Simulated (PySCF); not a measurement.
# NH3 (ammonia): r2SCAN/6-31G

What is the vertical ionisation energy of NH3 (ammonia) at r2SCAN/6-31G? 

The results are computed with PySCF 2.14.0.

5 further runs of the same task are left out: 5 set aside as unsound or not needed.

**Experimental background.**

From NIST CCCBDB, for the gas: vertical ionisation energy 10.82 eV; dipole moment 1.47 D.

How close the calculation comes is told below.

**1. The system as given**

NH3 has 4 atoms, charge 0, and is taken as a singlet. SMILES: `N`. The coordinates come from a PBE0-D4/def2-TZVP relaxation.

Bond lengths: N1–H2 1.013 Å, N1–H3 1.013 Å, N1–H4 1.013 Å. Angles: H2–N1–H3 107.1°, H2–N1–H4 107.1°, H3–N1–H4 107.1°.

**2. A single-point energy at r2SCAN/6-31G**

The input, job.py:

```python
# N
from pyscf import gto, dft

molecule = gto.M(
    atom='''
N       -0.069910       0.249470       0.110930
H        0.490470      -0.301820       0.749180
H       -0.887480      -0.301940      -0.118910
H        0.466920       0.354280      -0.741200
''',
    verbose=3,
    max_memory=1860,
    charge=0,
    basis='6-31g',
    spin=0,
)

mf = dft.RKS(molecule, xc='r2scan')
mf.grids.level = 5
mf.conv_tol = 1e-10
mf.kernel()
if not mf.converged:
    mf = mf.newton().run(mf.mo_coeff, mf.mo_occ)

e_tot = mf.e_tot
print(f'total energy: {e_tot:.8f} hartree')
```

Launch:

```
$ OMP_NUM_THREADS=1 python job.py
```

Output:

```text
converged SCF energy = -56.4895757828134
total energy: -56.48957578 hartree
```

Run time: 1.9 s. Hardware: 1 thread of Arm Neoverse V1, shared host; peak memory 0.17 GiB.

**3. The doublet cation**

The input, job.py:

```python
from pyscf import gto, dft

mol = gto.M(
    atom='''
N       -0.069910       0.249470       0.110930
H        0.490470      -0.301820       0.749180
H       -0.887480      -0.301940      -0.118910
H        0.466920       0.354280      -0.741200
''',
    max_memory=1860,
    basis='6-31g',
    verbose=4,
    spin=1,
    charge=1,
)

myscf = dft.UKS(mol, xc='r2scan')
myscf.grids.level = 5
myscf.conv_tol = 1e-10
myscf.kernel()
if not myscf.converged:
    myscf = myscf.newton().run(myscf.mo_coeff, myscf.mo_occ)

e_final = myscf.e_tot
print('E(%s) = %.9f' % ('R2SCAN', e_final))
```

Launch:

```
$ OMP_NUM_THREADS=1 python job.py
```

Output:

```text
PySCF version 2.14.0

[INPUT] num. atoms = 4
[INPUT] num. electrons = 9
[INPUT] charge = 1
[INPUT] spin (= nelec alpha-beta = 2S) = 1
[INPUT] symmetry False subgroup None
[INPUT] Mole.unit = angstrom
[INPUT] Symbol           X                Y                Z      unit          X                Y                Z       unit  Magmom
[INPUT]  1 N     -0.069910000000   0.249470000000   0.110930000000 AA   -0.132110753368   0.471429976295   0.209627318998 Bohr   0.0
[INPUT]  2 H      0.490470000000  -0.301820000000   0.749180000000 AA    0.926853972315  -0.570357138916   1.415745018002 Bohr   0.0
[INPUT]  3 H     -0.887480000000  -0.301940000000  -0.118910000000 AA   -1.677094141029  -0.570583906051  -0.224707333472 Bohr   0.0
[INPUT]  4 H      0.466920000000   0.354280000000  -0.741200000000 AA    0.882350922082   0.669492171411  -1.400665003528 Bohr   0.0

[... 44 lines left out ...]
WARN: HOMO -0.328401269625167 >= LUMO -0.328401269625166
[... 34 lines left out ...]
converged SCF energy = -56.1105848629765  <S^2> = 0.75291378  2S+1 = 2.0029117
E(R2SCAN) = -56.110584863
```

It took 3.3 s on 1 thread of Arm Neoverse V1, shared host; peak memory 0.19 GiB.

**4. Outcome**

At r2SCAN/6-31G:

```
                                          quantity         value
                         singlet NH3: total energy  -56.48958 Eh
                        singlet NH3: dipole moment        2.27 D
                          singlet NH3: HOMO energy      -5.47 eV
                          singlet NH3: LUMO energy       2.30 eV
                        singlet NH3: HOMO–LUMO gap       7.77 eV
                      doublet cation: total energy  -56.11058 Eh
doublet cation: HOMO energy (highest over α and β)     -19.81 eV
 doublet cation: LUMO energy (lowest over α and β)     -14.53 eV
                              doublet cation: ⟨S²⟩         0.753
vertical ionisation energy (to the doublet cation)     10.313 eV
```

What this shows: The vertical ionisation energy comes to 10.31 eV (995 kJ/mol). −ε(HOMO) before ionisation, 5.47 eV, is 4.85 eV below this ionisation energy. The measured vertical value is 10.82 eV (NIST CCCBDB): this level is 0.51 eV (5 %) too low. Mulliken charges (singlet NH3) run from -0.87 on N1 to +0.29 on H2. At r2SCAN/6-31G: Experiment gives 1.47 D for the dipole moment (NIST CCCBDB), so the computed value is 0.80 D (54 %) too high. Mulliken charges (doublet cation) run from -0.38 on N1 to +0.46 on H2; they depend strongly on the basis.
